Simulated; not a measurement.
# C₃H₅FS: single points with varied inputs

Aim: run C₃H₅FS under a spread of inputs, and see what each costs and gives.

Method: the settings change from run to run; program: unnamed code, Gaussian basis.

### Step 1. The molecule

The structure was relaxed beforehand with PBE0-D4 in a triple-zeta def2 set.

SMILES `C=C(F)CS`, 10 atoms, charge 0, spin multiplicity 1.

Atoms are counted from 1 here; the program's logs count them from 0.

Bond lengths: C1–C2 1.320 Å, C1–H6 1.082 Å, C1–H7 1.081 Å, C2–F3 1.345 Å, C2–C4 1.481 Å, C4–S5 1.819 Å, C4–H8 1.089 Å, C4–H9 1.092 Å, S5–H10 1.342 Å. Angles: C2–C1–H6 121.0°, C2–C1–H7 119.9°, H6–C1–H7 119.1°, C1–C2–F3 120.0°, C1–C2–C4 128.0°, F3–C2–C4 112.0°, C2–C4–S5 113.4°, C2–C4–H8 109.7°, C2–C4–H9 110.4°, S5–C4–H8 105.7°, S5–C4–H9 109.2°, H8–C4–H9 108.2°, C4–S5–H10 96.2°.

### Step 2. r2SCAN0/aug-cc-pVDZ

This run has charge -1, multiplicity 2, D4 dispersion.

Input file in.yaml:

```yaml
crystal:
  periodic: [false, false, false]
  atoms:
    - {symbol: C, position_ang: [-0.482070, 1.145064, 1.136016]}
    - {symbol: C, position_ang: [0.164578, 0.159598, 0.541206]}
    - {symbol: F, position_ang: [1.409290, -0.162998, 0.936639]}
    - {symbol: C, position_ang: [-0.309983, -0.707469, -0.561200]}
    - {symbol: S, position_ang: [0.616544, -0.480870, -2.110123]}
    - {symbol: H, position_ang: [-0.025187, 1.706769, 1.939490]}
    - {symbol: H, position_ang: [-1.481375, 1.403892, 0.816729]}
    - {symbol: H, position_ang: [-1.345314, -0.465480, -0.798923]}
    - {symbol: H, position_ang: [-0.264036, -1.757907, -0.265495]}
    - {symbol: H, position_ang: [1.800753, -0.891899, -1.631539]}
basis:
  gaussian: {orbitals: aug-cc-pVDZ}
total_charge: -1
magnetization: {spin_polarized: true, initial_magnetization: 1}
hamiltonian: {xc: {name: r2SCAN0}, dispersion: d4}
```

Started as:

```bash
> dft run in.yaml --threads 4 --pin off --events-out ev --progress --plain --max-ram 10444MiB
```

What it wrote:

```text
Functional definition: r2SCAN0
  name "r2SCAN0"
  cite "Bursch, Neugebauer, Ehlert & Grimme, J. Chem. Phys. 156, 134105 (2022) doi:10.1063/5.0086040"
  cite "Furness, Kaplan, Ning, Perdew & Sun, J. Phys. Chem. Lett. 11, 8208 (2020) doi:10.1021/acs.jpclett.0c02405"
  cite "Furness, Kaplan, Ning, Perdew & Sun, J. Phys. Chem. Lett. 11, 9248 (2020) doi:10.1021/acs.jpclett.0c03077"
  parent r2scan
  parameter a = 0.25
  parameter k0 = 0.174
  parameter k1 = 0.065
  parameter a1 = 4.9479
  exchange = (1 - a)*r2scan_x(k0 = k0, k1 = k1, a1 = a1) + a*exact_x
  correlation = r2scan_c
1565 factors; their error is unknown
mean field evaluation 1: about -16732.0619 eV, gradient 3.7e1 eV
mean field evaluation 2: about -16722.4478 eV, gradient 5.4e1 eV
mean field evaluation 4: about -16738.9101 eV, gradient 8.8e0 eV
mean field evaluation 8: about -16739.5312 eV, gradient 6.2e-1 eV
mean field evaluation 16: about -16739.7006 eV, gradient 6.2e-2 eV
mean field evaluation 32: about -16739.7008 eV, gradient 2.1e-4 eV
mean field evaluation 64: about -16739.4399 eV, gradient 1.8e-1 eV
mean field -16739.70077086 eV, -615.1726567525 hartree, gradient 1.7e-5 eV, S^2 0.750171; 10 other end points of the search recorded, 0 dependent functions left out
reference -16739.70079901 eV, -615.1726577870 hartree; 25, 24 occupied and 139, 140 virtual orbitals, 1565 factors
Total energy: -16739.76846156 eV, -615.1751443396 hartree
```

Run time: 29 s. Hardware: 4 threads, shared host; peak memory 0.83 GiB.

⟨S²⟩ 0.750.

### Step 3. wB97X/6-31++G**

Set apart from the defaults: charge -1, multiplicity 2, a point charge of 0.50 e beside it, the search for lower states set to full.

in.yaml: that of step 2 with these lines changed.

```diff
@@ -14,5 +14,7 @@
 basis:
-  gaussian: {orbitals: aug-cc-pVDZ}
+  gaussian: {orbitals: "6-31++G**", point_charges: [{charge: 0.50, position_ang: [5.374, -0.714, -0.706]}]}
 total_charge: -1
 magnetization: {spin_polarized: true, initial_magnetization: 1}
-hamiltonian: {xc: {name: r2SCAN0}, dispersion: d4}
+hamiltonian: {xc: {name: wB97X}}
+scf: {lower_state_search: full}
+output: {forces: true}
```

Same command.

What it wrote:

```text
Functional definition: wB97X
  name "wB97X"
  cite "Chai & Head-Gordon, J. Chem. Phys. 128, 084106 (2008) doi:10.1063/1.2834918"
  cite "Becke, J. Chem. Phys. 107, 8554 (1997) doi:10.1063/1.475007"
  parameter omega = 0.3/bohr
  parameter cx = 0.157706
  parameter cx1 = 0.726479
  parameter cx2 = 1.04760
  parameter cx3 = -5.70635
  parameter cx4 = 13.2794
  parameter css1 = -4.33879
  parameter css2 = 18.2308
  parameter css3 = -31.7430
  parameter css4 = 17.2901
  parameter cos1 = 2.37031
  parameter cos2 = -11.3995
  parameter cos3 = 6.58405
  parameter cos4 = -3.78132
  # The coefficients of nought are those of the uniform gas.
  exchange = spin_sum(e_x_unif_sr(omega)*poly(b97_u_x, 1 - cx, cx1, cx2, cx3, cx4)) + cx*exact_x_sr(omega)
      + exact_x_lr(omega)
  correlation = spin_sum(e_c_pw_same_spin*poly(b97_u_same, 1, css1, css2, css3, css4))
      + integral(e_c_pw_opposite_spin*poly(b97_u_opposite, 1, cos1, cos2, cos3, cos4))
1139 factors; integrals over basis functions are off by at most 1.0e-3 eV
319 factors; integrals over basis functions are off by at most 1.8e-5 eV
mean field evaluation 1: about -16738.5795 eV, gradient 2.7e1 eV
mean field evaluation 2: about -16738.7343 eV, gradient 2.7e1 eV
mean field evaluation 4: about -16742.9023 eV, gradient 3.5e0 eV
mean field evaluation 8: about -16743.5666 eV, gradient 8.1e-1 eV
mean field evaluation 16: about -16743.7890 eV, gradient 4.2e-2 eV
mean field evaluation 32: about -16740.2623 eV, gradient 2.5e1 eV
mean field evaluation 64: about -16743.7891 eV, gradient 8.4e-4 eV
mean field evaluation 96: about -16743.7891 eV, gradient 2.0e-4 eV
mean field evaluation 128: about -16743.7891 eV, gradient 6.5e-5 eV
mean field evaluation 160: about -16738.4270 eV, gradient 3.5e1 eV
mean field evaluation 192: about -16743.0041 eV, gradient 3.6e0 eV
mean field evaluation 224: about -16743.0919 eV, gradient 2.4e0 eV
a density is far from that of the atoms, so the factors are made again for it
1184 factors; integrals over basis functions are off by at most 1.0e-3 eV
326 factors; integrals over basis functions are off by at most 1.6e-5 eV
mean field -16743.78903590 eV, -615.3228977216 hartree, gradient 3.5e-5 eV, S^2 0.750332; 0 other end points of the search recorded, 0 dependent functions left out
the calculation of the forces begins
reference -16743.78902918 eV, -615.3228974746 hartree; 25, 24 occupied and 104, 105 virtual orbitals, 1184 factors
Total energy: -16743.78902918 eV, -615.3228974746 hartree
Atom 0 at    -0.482070     1.145064     1.136016 Å, force    -0.136897     0.260610     0.226527 eV/Å
Atom 1 at     0.164578     0.159598     0.541206 Å, force    -0.155257    -0.116753    -0.109050 eV/Å
Atom 2 at     1.409290    -0.162998     0.936639 Å, force     0.333133    -0.024523     0.200623 eV/Å
Atom 3 at    -0.309983    -0.707469    -0.561200 Å, force    -0.071666    -0.176392    -0.367533 eV/Å
Atom 4 at     0.616544    -0.480870    -2.110123 Å, force    -0.004118    -0.195968     0.004216 eV/Å
Atom 5 at    -0.025187     1.706769     1.939490 Å, force     0.053272     0.059989     0.058371 eV/Å
Atom 6 at    -1.481375     1.403892     0.816729 Å, force    -0.104049     0.022546    -0.037930 eV/Å
Atom 7 at    -1.345314    -0.465480    -0.798923 Å, force    -0.092144     0.039996     0.025408 eV/Å
Atom 8 at    -0.264036    -1.757907    -0.265495 Å, force     0.054112    -0.051513     0.067409 eV/Å
Atom 9 at     1.800753    -0.891899    -1.631539 Å, force     0.869208     0.333273     0.168467 eV/Å
Dipole moment:    -3.151074     0.993426     1.150148 e Å
```

It took 66 s on 4 threads, shared host; peak memory 0.64 GiB.

Largest force 0.946 eV/Å, ⟨S²⟩ 0.750.

### Step 4. SVWN5/6-31G*

Options: atoms shaken by 0.15 Å, density fitting with def2-universal-jkfit, a point charge of -1.00 e beside it.

Input file in.yaml:

```yaml
crystal:
  periodic: [false, false, false]
  atoms:
    - {symbol: C, position_ang: [-0.510299, 0.757507, 1.217220]}
    - {symbol: C, position_ang: [-0.004420, 0.456261, 0.476645]}
    - {symbol: F, position_ang: [1.350520, -0.038092, 1.078493]}
    - {symbol: C, position_ang: [-0.348269, -0.704586, -0.450608]}
    - {symbol: S, position_ang: [0.568000, -0.469647, -2.337702]}
    - {symbol: H, position_ang: [0.092523, 1.767326, 1.876722]}
    - {symbol: H, position_ang: [-1.516580, 1.362631, 0.899887]}
    - {symbol: H, position_ang: [-1.395322, -0.342506, -0.879305]}
    - {symbol: H, position_ang: [-0.276043, -1.498340, -0.422594]}
    - {symbol: H, position_ang: [1.815249, -0.958931, -1.577185]}
basis:
  gaussian: {orbitals: "6-31G*", fitting: {mean_field: def2-universal-jkfit}, point_charges: [{charge: -1.00, position_ang: [6.027, 0.143, 0.071]}]}
hamiltonian: {xc: {name: SVWN5}}
output: {forces: true}
```

The command is unchanged.

What it wrote, cut to the lines that bear on the results:

```text
Functional definition: SVWN5
  name "SVWN5"
  cite "Dirac, Proc. Camb. Phil. Soc. 26, 376 (1930) doi:10.1017/S0305004100016108"
  cite "Slater, Phys. Rev. 81, 385 (1951) doi:10.1103/PhysRev.81.385"
  cite "Vosko, Wilk & Nusair, Can. J. Phys. 58, 1200 (1980) doi:10.1139/p80-159"
[...]
520 factors; integrals over basis functions are off by at most 1.0e-1 eV
[...]
mean field -16641.57001785 eV, -611.5664180948 hartree, gradient 8.6e-5 eV, S^2 0.000000; 0 other end points of the search recorded, 0 dependent functions left out
[...]
reference -16641.57004348 eV, -611.5664190365 hartree; 24, 24 occupied and 65, 65 virtual orbitals, 520 factors
Total energy: -16641.57004348 eV, -611.5664190365 hartree
Atom 0 at    -0.510299     0.757507     1.217220 Å, force   -41.407796    34.409041    56.705347 eV/Å
Atom 1 at    -0.004420     0.456261     0.476645 Å, force    42.187343   -32.554715   -54.475670 eV/Å
Atom 2 at     1.350520    -0.038092     1.078493 Å, force    -0.163031     0.747696    -1.895129 eV/Å
Atom 3 at    -0.348269    -0.704586    -0.450608 Å, force    -4.102537    30.171128    -6.449478 eV/Å
Atom 4 at     0.568000    -0.469647    -2.337702 Å, force     1.639510    -1.272126     3.760842 eV/Å
Atom 5 at     0.092523     1.767326     1.876722 Å, force    -1.592378    -3.405815    -0.710768 eV/Å
Atom 6 at    -1.516580     1.362631     0.899887 Å, force     1.106011    -2.014244     1.204226 eV/Å
Atom 7 at    -1.395322    -0.342506    -0.879305 Å, force     1.411736    -1.263990     0.944020 eV/Å
Atom 8 at    -0.276043    -1.498340    -0.422594 Å, force     2.789328   -25.860864     2.576741 eV/Å
Atom 9 at     1.815249    -0.958931    -1.577185 Å, force    -1.886481     1.056084    -1.640329 eV/Å
Dipole moment:    -0.221066     0.161975     0.258779 e Å
```

Run time: 0.5 s. Hardware: 4 threads, shared host.

Largest force 78.193 eV/Å, dipole 1.81 D.

### Step 5. PBE0-DH/6-31G*

This run has multiplicity 3.

Input file in.yaml:

```yaml
crystal:
  periodic: [false, false, false]
  atoms:
    - {symbol: C, position_ang: [-0.482070, 1.145064, 1.136016]}
    - {symbol: C, position_ang: [0.164578, 0.159598, 0.541206]}
    - {symbol: F, position_ang: [1.409290, -0.162998, 0.936639]}
    - {symbol: C, position_ang: [-0.309983, -0.707469, -0.561200]}
    - {symbol: S, position_ang: [0.616544, -0.480870, -2.110123]}
    - {symbol: H, position_ang: [-0.025187, 1.706769, 1.939490]}
    - {symbol: H, position_ang: [-1.481375, 1.403892, 0.816729]}
    - {symbol: H, position_ang: [-1.345314, -0.465480, -0.798923]}
    - {symbol: H, position_ang: [-0.264036, -1.757907, -0.265495]}
    - {symbol: H, position_ang: [1.800753, -0.891899, -1.631539]}
basis:
  gaussian: {orbitals: "6-31G*"}
magnetization: {spin_polarized: true, initial_magnetization: 2}
hamiltonian: {xc: {name: PBE0-DH}}
```

The command is unchanged.

What it wrote, cut to the lines that bear on the results:

```text
Functional definition: PBE0-DH
  name "PBE0-DH"
  cite "Brémond & Adamo, J. Chem. Phys. 135, 024106 (2011) doi:10.1063/1.3604569"
  cite "Perdew, Burke & Ernzerhof, Phys. Rev. Lett. 77, 3865 (1996) doi:10.1103/PhysRevLett.77.3865"
[...]
887 factors; integrals over basis functions are off by at most 9.7e-4 eV
[...]
mean field -16724.74161125 eV, -614.6229177765 hartree, gradient 2.0e-6 eV, S^2 2.012020; 2 other end points of the search recorded, 0 dependent functions left out
9 core orbitals not correlated: weight in the atoms' cores, before any rotation towards them, 1.000 or more for the frozen orbitals, at most 0.000 for the correlated occupied ones
reference -16724.74162376 eV, -614.6229182361 hartree; 16, 14 occupied and 64, 66 virtual orbitals, 887 factors
second order -21.28345206 eV of doubles, -0.00000000 eV of singles
Total energy: -16727.40205527 eV, -614.7206872907 hartree
```

It took 3.3 s on 4 threads, shared host.

⟨S²⟩ 2.012.

[end of part 1 of 2]
